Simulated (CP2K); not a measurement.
**PM6 run of C3H4O (cyclopropanone)**

What is the vertical ionisation energy of C3H4O (cyclopropanone) at PM6? 

The calculation is run with CP2K 2026.2.

4 further runs of the same task are left out: 4 that didn't finish.

**Measured values to compare with.**

NIST CCCBDB quotes, for the gas: dipole moment 2.67 D.

The results are compared with them further down.

### Step 1. Starting point

C3H4O: 8 atoms, total charge 0, spin state singlet. SMILES: `O=C1CC1`. Geometry: relaxed at PBE0-D4/def2-TZVP.

Bond lengths: O1–C2 1.191 Å, C2–C3 1.461 Å, C2–C4 1.461 Å, C3–C4 1.559 Å, C3–H5 1.085 Å, C3–H6 1.085 Å, C4–H7 1.085 Å, C4–H8 1.085 Å. Some angles: O1–C2–C3 147.8°, O1–C2–C4 147.8°, C3–C2–C4 64.5°, C2–C3–C4 57.8°, C2–C4–C3 57.8°, C2–C3–H5 118.8°, C2–C3–H6 118.8°, C4–C3–H5 117.6°, C4–C3–H6 117.6°, C2–C4–H7 118.8°.

### Step 2. A single-point energy at PM6

The input, molecule.inp:

```
&GLOBAL
   PROJECT molecule
   RUN_TYPE ENERGY
   PRINT_LEVEL MEDIUM
&END GLOBAL

&FORCE_EVAL
   METHOD Quickstep
   &DFT
      CHARGE 0
      MULTIPLICITY 1
      ! Quickstep
      &QS
         METHOD PM6
         EPS_DEFAULT 1.0E-10
         &SE
            &COULOMB
               CUTOFF [angstrom] 50
               RC_RANGE [angstrom] 0
            &END COULOMB
            &EXCHANGE
               CUTOFF [angstrom] 50
               RC_RANGE [angstrom] 0
            &END EXCHANGE
         &END SE
      &END QS
      &POISSON
         PERIODIC NONE
         POISSON_SOLVER ANALYTIC
      &END POISSON
      &SCF
         SCF_GUESS ATOMIC
         EPS_SCF 1.0E-06
         MAX_SCF 150
         ADDED_MOS 8
         &DIAGONALIZATION
            ALGORITHM STANDARD
         &END DIAGONALIZATION
         &MIXING
            METHOD DIRECT_P_MIXING
            ALPHA 0.4
         &END MIXING
      &END SCF
      &PRINT
         &MOMENTS
            PERIODIC F
            REFERENCE COM
            MAX_MOMENT 1
         &END MOMENTS
         &MO ON
            ENERGIES T
            OCCUPATION_NUMBERS T
            NDIGITS 6
            &EACH
               QS_SCF 0
            &END EACH
            ADD_LAST NUMERIC
         &END MO
         &HIRSHFELD OFF
         &END HIRSHFELD
      &END PRINT
   &END DFT
   ! structure
   &SUBSYS
      &CELL
         ABC [angstrom] 15.1 14.9 14.2
         PERIODIC NONE
      &END CELL
      &COORD
         UNIT bohr
         O     -3.5269092     0.9613226     1.6334226
         C     -1.5449456     0.4210877     0.7155448
         C      1.0035013     1.2252984     0.0199177
         C      0.0211838    -1.5045999    -0.4945035
         H      1.2397170     2.4700043    -1.5924155
         H      2.3998955     1.4693754     1.5015575
         H     -0.3764334    -2.0209487    -2.4387105
         H      0.7839529    -3.0215398     0.6551869
      &END COORD
      &TOPOLOGY
         &CENTER_COORDINATES
         &END CENTER_COORDINATES
      &END TOPOLOGY
   &END SUBSYS
&END FORCE_EVAL
```

Started as:

```sh
$ OMP_NUM_THREADS=1 cp2k.psmp -i molecule.inp -o molecule.out
```

The log of the run, cut to the lines that bear on the results:

```text
CP2K| version string:                                       CP2K version 2026.2
[...]
 GLOBAL| Method name                                                        CP2K
[...]
 GLOBAL| Run type                                                         ENERGY
[...]
                             - Atoms:                                          8
[...]
                             - Spherical basis functions:                     20
[...]
 Number of electrons:                                                         22
[...]
     1 P_Mix/Diag. 0.40E+00    0.0     0.74058083       -20.1837165655 -2.02E+01
[...]
    16 DIIS/Diag.  0.27E-06    0.0     0.00000086       -26.1602006121 -2.98E-11
  *** SCF run converged in    16 steps ***
  Core-core repulsion energy [eV]:                           1355.37988988896382
  Core Hamiltonian energy [eV]:                             -1164.18659620046333
  Two-electron integral energy [eV]:                        -1806.09710861763051
  Electronic energy [eV]:                                   -2067.23515050927881
  Total energy [eV]:                                         -711.85526062031477
  Atomic reference energy [eV]:                               711.57141155906982
  Heat of formation [kcal/mol]:                                -6.54571537249471
[...]
 SE_DIPOLE| Moment [Debye]         -2.07494572       0.56557270       0.96091704
 SE_DIPOLE| Derivative [a.u.]       0.00000000       0.00000000       0.00000000
 ENERGY| Total FORCE_EVAL ( QS ) energy [hartree]            -26.160200612097896
[...]
```

It took 0.22 s on 1 thread of Arm Neoverse V2, shared host.

### Step 3. The doublet cation

The input, job.inp:

```
&GLOBAL
   PROJECT job
   RUN_TYPE ENERGY
   PRINT_LEVEL MEDIUM
&END GLOBAL

&FORCE_EVAL
   METHOD Quickstep
   &DFT
      CHARGE 1
      MULTIPLICITY 2
      SPIN_POLARIZED T
      # Quickstep
      &QS
         METHOD PM6
         EPS_DEFAULT 1.0E-10
         &SE
            &COULOMB
               CUTOFF [angstrom] 50
               RC_RANGE [angstrom] 0
            &END COULOMB
            &EXCHANGE
               CUTOFF [angstrom] 50
               RC_RANGE [angstrom] 0
            &END EXCHANGE
         &END SE
      &END QS
      &POISSON
         PERIODIC NONE
         POISSON_SOLVER ANALYTIC
      &END POISSON
      # SCF settings
      &SCF
         SCF_GUESS ATOMIC
         EPS_SCF 1.0E-06
         MAX_SCF 150
         ADDED_MOS 8
         &DIAGONALIZATION
            ALGORITHM STANDARD
         &END DIAGONALIZATION
         &MIXING
            METHOD DIRECT_P_MIXING
            ALPHA 0.4
         &END MIXING
      &END SCF
      # extra output
      &PRINT
         &MOMENTS
            PERIODIC F
            REFERENCE COM
            MAX_MOMENT 1
         &END MOMENTS
         &MO ON
            ENERGIES T
            OCCUPATION_NUMBERS T
            NDIGITS 6
            &EACH
               QS_SCF 0
            &END EACH
            ADD_LAST NUMERIC
         &END MO
         &HIRSHFELD OFF
         &END HIRSHFELD
      &END PRINT
   &END DFT
   # atoms, cell and kinds
   &SUBSYS
      # vacuum box
      &CELL
         ABC [angstrom] 15.1 14.9 14.2
         PERIODIC NONE
      &END CELL
      &COORD
         UNIT bohr
         O     -3.5269092     0.9613226     1.6334226
         C     -1.5449456     0.4210877     0.7155448
         C      1.0035013     1.2252984     0.0199177
         C      0.0211838    -1.5045999    -0.4945035
         H      1.2397170     2.4700043    -1.5924155
         H      2.3998955     1.4693754     1.5015575
         H     -0.3764334    -2.0209487    -2.4387105
         H      0.7839529    -3.0215398     0.6551869
      &END COORD
      &TOPOLOGY
         &CENTER_COORDINATES
         &END CENTER_COORDINATES
      &END TOPOLOGY
   &END SUBSYS
&END FORCE_EVAL
```

Started as:

```sh
$ OMP_NUM_THREADS=1 cp2k.psmp job.inp > job.out
```

The log of the run, cut to the lines that bear on the results:

```text
CP2K| version string:                                       CP2K version 2026.2
[...]
 GLOBAL| Method name                                                        CP2K
[...]
 GLOBAL| Run type                                                         ENERGY
[...]
                             - Atoms:                                          8
[...]
                             - Spherical basis functions:                     20
[...]
 Number of electrons:                                                         11
[...]
     1 P_Mix/Diag. 0.40E+00    0.0     0.35939959       -19.7359112088 -1.97E+01
[...]
    21 DIIS/Diag.  0.12E-06    0.0     0.00000031       -25.8042437073 -5.95E-12
  *** SCF run converged in    21 steps ***
  Core-core repulsion energy [eV]:                           1355.37988988896382
  Core Hamiltonian energy [eV]:                             -1113.03093325469490
  Two-electron integral energy [eV]:                        -1889.03627456523577
  Electronic energy [eV]:                                   -2057.54907053731267
  Total energy [eV]:                                         -702.16918064834897
  Atomic reference energy [eV]:                               711.57141155906982
  Heat of formation [kcal/mol]:                               216.82061282189497
[...]
 SE_DIPOLE| Moment [Debye]         -0.87430419       0.23830022       0.40487663
 SE_DIPOLE| Derivative [a.u.]       0.00000000       0.00000000       0.00000000
 ENERGY| Total FORCE_EVAL ( QS ) energy [hartree]            -25.804243707332390
[...]
```

It took 0.24 s on 1 thread of Arm Neoverse V2, shared host.

### Step 4. What came out

Level: PM6.

| quantity | value |
| --- | --- |
| singlet C3H4O: total energy | -26.16020 Eh |
| singlet C3H4O: dipole moment | 2.36 D |
| singlet C3H4O: HOMO energy | -10.19 eV |
| singlet C3H4O: LUMO energy | 0.20 eV |
| singlet C3H4O: HOMO–LUMO gap | 10.39 eV |
| singlet C3H4O: heat of formation | -6.5 kcal/mol |
| doublet cation: total energy | -25.80424 Eh |
| doublet cation: HOMO energy (highest over α and β) | -18.20 eV |
| doublet cation: LUMO energy (lowest over α and β) | -9.18 eV |
| doublet cation: heat of formation | 216.8 kcal/mol |
| vertical ionisation energy (to the doublet cation) | 9.686 eV |

What this shows: Removing an electron at fixed nuclei costs 9.69 eV (223 kcal/mol). The measured dipole moment is 2.67 D (NIST CCCBDB); the computed value is 0.31 D (12 %) too low.
